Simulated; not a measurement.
# BSiNH+ (triplet): correlated methods under varied settings

Aim: run BSiNH+ (triplet) at one geometry under a spread of methods and options, and see what each costs and gives.

Program: an electronic-structure code, Gaussian basis. Level of theory: the settings change from run to run. These are calculated values, not measurements.

20 further runs of the same task are left out: 9 that didn't finish, 11 set aside as unsound or not needed.

**1. The system**

The geometry is a PBE0/def2-TZVP stationary point (not a proven minimum) of the parent state, kept for this charge and spin.

4 atoms, charge 1, spin multiplicity 3.

Atoms are counted from 1 here; the program's logs count them from 0.

Bond lengths: N1–B2 1.336 Å, N1–Si3 1.777 Å, B2–Si3 2.063 Å, B2–H4 1.181 Å. Angles: B2–N1–Si3 81.7°, N1–B2–Si3 58.5°, N1–B2–H4 153.5°, Si3–B2–H4 148.1°, N1–Si3–B2 39.9°.

**2. BCCD(T)/cc-pVDZ**

in.yaml reads:

```yaml
crystal:
  periodic: [false, false, false]
  atoms:
    - {symbol: N, position_ang: [0.000000, -0.759800, 0.665432]}
    - {symbol: B, position_ang: [0.000000, 0.473968, 1.177819]}
    - {symbol: Si, position_ang: [0.000000, 0.151704, -0.859531]}
    - {symbol: H, position_ang: [0.000000, 1.247631, 2.069996]}
basis:
  gaussian: {orbitals: cc-pVDZ}
total_charge: 1
magnetization: {spin_polarized: true, initial_magnetization: 2}
hamiltonian: {xc: {name: PBE}}
correlation: {method: bccd_t, electrons: outside_noble_gas}
scf: {lower_state_search: full}
output: {forces: true}
```

On the command line:

```sh
$ dft run in.yaml --threads 1 --pin off --events-out ev --progress --plain --max-ram 2393MiB
```

Log (excerpt; [...] marks lines left out):

```text
Functional definition: PBE
  name "PBE"
  cite "Perdew, Burke & Ernzerhof, Phys. Rev. Lett. 77, 3865 (1996) doi:10.1103/PhysRevLett.77.3865"
  parent pbe
[...]
496 factors; integrals over basis functions are off by at most 7.4e-4 eV
[...]
mean field -10041.54239021 eV, -369.0198764383 hartree, gradient 7.1e-6 eV, S^2 2.004851; 13 other end points of the search recorded, 0 dependent functions left out
7 core orbitals not correlated: weight in the atoms' cores, before any rotation towards them, 1.000 or more for the frozen orbitals, at most 0.000 for the correlated occupied ones
reference -10020.20730272 eV, -368.2358264345 hartree; 7, 5 occupied and 37, 39 virtual orbitals, 496 factors
second order -8.53160957 eV of doubles, -0.47257319 eV of singles
cycle   1  -8.45206218 eV  change    5.5e-1 eV  update   1.2e-1
[...]
cycle  18  -8.91060368 eV  change   -8.5e-8 eV  update   9.5e-7
perturbative correction -0.46767454 eV, -0.0171867222 hartree
[...]
Total energy: -10029.58558094 eV, -368.5804718022 hartree
Atom 0 at     0.000000    -0.759800     0.665432 Å, force    -0.000000    -2.118343    -1.772952 eV/Å
Atom 1 at     0.000000     0.473968     1.177819 Å, force    -0.000000     2.330848     1.408698 eV/Å
Atom 2 at     0.000000     0.151704    -0.859531 Å, force     0.000000    -0.449912     0.233016 eV/Å
Atom 3 at     0.000000     1.247631     2.069996 Å, force    -0.000000     0.237408     0.131238 eV/Å
Dipole moment:    -0.000000     0.421804    -0.396925 e Å
```

Run time: 16 s. Hardware: 1 thread of Arm Neoverse V2, shared host.

From the report: ⟨S²⟩ of the determinant 2.005 (pure triplet: 2.00); correlation -9.3783 eV; largest double amplitude 0.06.

**3. CCSD(T) on ROHF/cc-pVDZ**

in.yaml reads:

```yaml
crystal:
  periodic: [false, false, false]
  atoms:
    - {symbol: N, position_ang: [0.000000, -0.759800, 0.665432]}
    - {symbol: B, position_ang: [0.000000, 0.473968, 1.177819]}
    - {symbol: Si, position_ang: [0.000000, 0.151704, -0.859531]}
    - {symbol: H, position_ang: [0.000000, 1.247631, 2.069996]}
basis:
  gaussian: {orbitals: cc-pVDZ, fitting: {mean_field: def2-universal-jkfit}}
total_charge: 1
magnetization: {spin_polarized: false, initial_magnetization: 2}
correlation: {method: ccsd_t, electrons: all}
output: {forces: true}
```

The command is unchanged.

Log (excerpt; [...] marks lines left out):

```text
Functional definition: HF
  name "HF"
  cite "Fock, Z. Phys. 61, 126 (1930) doi:10.1007/BF01340294"
  parent pbe
[...]
298 factors; integrals over basis functions are off by at most 2.3e-1 eV
[...]
mean field -10020.77688648 eV, -368.2567582515 hartree, gradient 1.8e-6 eV, S^2 2.000000; 13 other end points of the search recorded, 0 dependent functions left out
[...]
determinant -10020.77688648 eV, -368.2567582515 hartree, with singles and doubles -10029.52458912 eV, -368.5782303943 hartree
determinant -10020.17736471 eV, -368.2347262329 hartree, with singles and doubles -10028.33260858 eV, -368.5344259172 hartree
determinant -10019.63408605 eV, -368.2147611103 hartree, with singles and doubles -10028.23523022 eV, -368.5308473285 hartree
determinant -10018.29495463 eV, -368.1655489385 hartree, with singles and doubles -10026.54073372 eV, -368.4685757307 hartree
reference -10020.77688648 eV, -368.2567582515 hartree; 14, 12 occupied and 37, 39 virtual orbitals, 298 factors
second order -8.14996898 eV of doubles, -0.14457523 eV of singles
cycle   1  -8.74755099 eV  change    1.5e-4 eV  update   2.4e-3
[...]
cycle  14  -8.74906514 eV  change   -3.4e-8 eV  update   1.7e-7
perturbative correction -0.44805659 eV, -0.0164657761 hartree
[...]
Total energy: -10029.97400821 eV, -368.5947462411 hartree
Atom 0 at     0.000000    -0.759800     0.665432 Å, force     0.000000    -2.020427    -1.804104 eV/Å
Atom 1 at     0.000000     0.473968     1.177819 Å, force    -0.000000     2.276538     1.361854 eV/Å
Atom 2 at     0.000000     0.151704    -0.859531 Å, force     0.000000    -0.480056     0.323849 eV/Å
Atom 3 at     0.000000     1.247631     2.069996 Å, force     0.000000     0.223945     0.118400 eV/Å
Dipole moment:    -0.000000     0.424518    -0.398745 e Å
```

Wall time 33 s (1 thread of Arm Neoverse V2, shared host).

From the report: correlation -9.1971 eV; T1 0.022; largest double amplitude 0.06.

**4. CISD/def2-SVP**

in.yaml: that of step 3 with these lines changed.

```diff
@@ -8,6 +8,6 @@
 basis:
-  gaussian: {orbitals: cc-pVDZ, fitting: {mean_field: def2-universal-jkfit}}
+  gaussian: {orbitals: def2-SVP}
 total_charge: 1
 magnetization: {spin_polarized: false, initial_magnetization: 2}
-correlation: {method: ccsd_t, electrons: all}
+correlation: {active_space: {ras: {orbitals: [12, 2, 37], electrons: 26, max_holes: 2, max_particles: 2}, fixed_orbitals: true}}
 output: {forces: true}
```

The command is unchanged.

Log (excerpt; [...] marks lines left out):

```text
Functional definition: HF
  name "HF"
  cite "Fock, Z. Phys. 61, 126 (1930) doi:10.1007/BF01340294"
  parent pbe
[...]
503 factors; integrals over basis functions are off by at most 1.0e-3 eV
[...]
mean field -10016.27535651 eV, -368.0913300764 hartree, gradient 8.9e-6 eV, S^2 2.000000; 13 other end points of the search recorded, 0 dependent functions left out
reference -10016.27535651 eV, -368.0913300764 hartree; 14, 12 occupied and 37, 39 virtual orbitals, 503 factors
state -10024.33110129 eV, -368.3873732366 hartree
[...]
Total energy: -10024.33110129 eV, -368.3873732366 hartree
Atom 0 at     0.000000    -0.759800     0.665432 Å, force    -0.000000     0.123534    -2.237221 eV/Å
Atom 1 at     0.000000     0.473968     1.177819 Å, force     0.000000     0.741403     1.038846 eV/Å
Atom 2 at     0.000000     0.151704    -0.859531 Å, force    -0.000000    -1.058335     1.297442 eV/Å
Atom 3 at     0.000000     1.247631     2.069996 Å, force     0.000000     0.193398    -0.099067 eV/Å
Dipole moment:     0.000000     0.504296    -0.472698 e Å
```

It took 67 s on 1 thread of Arm Neoverse V2, shared host; peak memory 0.43 GiB.

From the report: 867,705 determinants.

**5. All runs side by side**

Where basis and cores are those of an earlier UCCSDT(Q)/cc-pVDZ run (-10029.7732 eV), and the state is the same kind, the miss against it is given.

| level | correlated | functions | energy (eV) | from UCCSDT(Q) (meV) | time |
| --- | --- | --- | --- | --- | --- |
| BCCD(T)/cc-pVDZ (on PBE orbitals) | outside noble gas | 51 | -10029.5856 | 187.6 | 16 s |
| CCSD(T) on ROHF/cc-pVDZ | all | 51 | -10029.9740 |  | 33 s |
| CISD/def2-SVP | all | 51 | -10024.3311 |  | 67 s |

**6. Summary of results**

| quantity | value |
| --- | --- |
| runs | 3 |
| quickest | BCCD(T)/cc-pVDZ (on PBE orbitals), 16 s |
| slowest | CISD/def2-SVP, 67 s |

What this shows: Total energies in different bases, with other cores or another treatment of relativity can't be set against each other. CISD/def2-SVP took 4 times as long as BCCD(T)/cc-pVDZ (on PBE orbitals); the jobs differ in more than the method. Cores frozen from Kohn-Sham orbitals shift the total energy.
